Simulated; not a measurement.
**Computed properties of Al**

Al:
Space group Fm-3m (No. 225); a = 3.991 Å, b = 3.991 Å, c = 3.991 Å, α = 90.00°, β = 90.00°, γ = 90.00°

| atom | site | symmetry | x | y | z |
|---|---|---|---|---|---|
| Al | 4a | m-3m | 0.0000 | 0.0000 | 0.0000 |
(The calculation used a cell of 1 atom; values per cell refer to that cell.)

Space group Fm-3m (No. 225), fcc (Cu type); conventional cell a = b = c = 3.9907 Å, α = β = γ = 90.00°.

Method: plane-wave PAW r²SCAN. The cell and atoms are relaxed at this level. Other levels are named where they apply.

### Cell and energy

* **Volume per atom**: 15.89 Å³
* **Density**: 2.82 g/cm³

### Electronic structure

- Electronic character: metallic (no gap)
- Density of states at the Fermi level: 0.34 states/eV per atom (mean over ±0.08 eV)

### Mechanics

- Bulk modulus (Birch–Murnaghan fit): 91.9 GPa
- Pressure derivative B′: 4.6
- Elastic constants (relaxed ions, GPa): C11 = 142, C12 = 68.4, C44 = 45.8
- Mechanical stability: stable (all eigenvalues of C positive)
- Hill bulk and shear moduli: 92.9 and 42.0 GPa
- Young's modulus: 109 GPa
- Poisson's ratio: 0.30
- Debye temperature from the elastic constants: 510 K

Measured values beside these (the calculation is for a static lattice, so differences also hold thermal and zero-point effects unless the basis says static lattice):

| quantity | measured | r²SCAN | basis and source |
|---|---|---|---|
| a (Å) | 4.018 | 3.991 | static lattice; 0 K; static lattice: zero-point anharmonic expansion removed; as given in Daniel Mejia-Rodriguez, S. B. Trickey, Physical review. B. (2018), arXiv:1807.09216 |
| B₀ (GPa) | 80.8 | 91.9 | static lattice; 0 K; corrected for temperature and zero-point phonon effects; as given in H. Levämäki, M. P. J. Punkkinen, K. Kokko et al., Physical Review B (2014), arXiv:1402.3671 |
| C11 (GPa) | 114 | 142 | 0 K or low temperature; 0 K; low-temperature values given for 0 K; zero-point effects included; as given in Changle Li, Song Lu, Levente Vitos, Scripta Materialia (2021), arXiv:2102.01972 |
| C12 (GPa) | 61.9 | 68.4 | 0 K or low temperature; 0 K; low-temperature values given for 0 K; zero-point effects included; as given in Changle Li, Song Lu, Levente Vitos, Scripta Materialia (2021), arXiv:2102.01972 |
| C44 (GPa) | 31.6 | 45.8 | 0 K or low temperature; 0 K; low-temperature values given for 0 K; zero-point effects included; as given in Changle Li, Song Lu, Levente Vitos, Scripta Materialia (2021), arXiv:2102.01972 |

Symmetry was held in the r²SCAN relaxation. As this level gives no gap, shear constants depend on the k-mesh and smearing (Fermi–Dirac, 0.1 eV here).

Potentials: the earlier of the program's two PAW sets. The files were generated under PBE; for other functionals the program regenerates the frozen cores, and for LDA and PBEsol the local potential too.
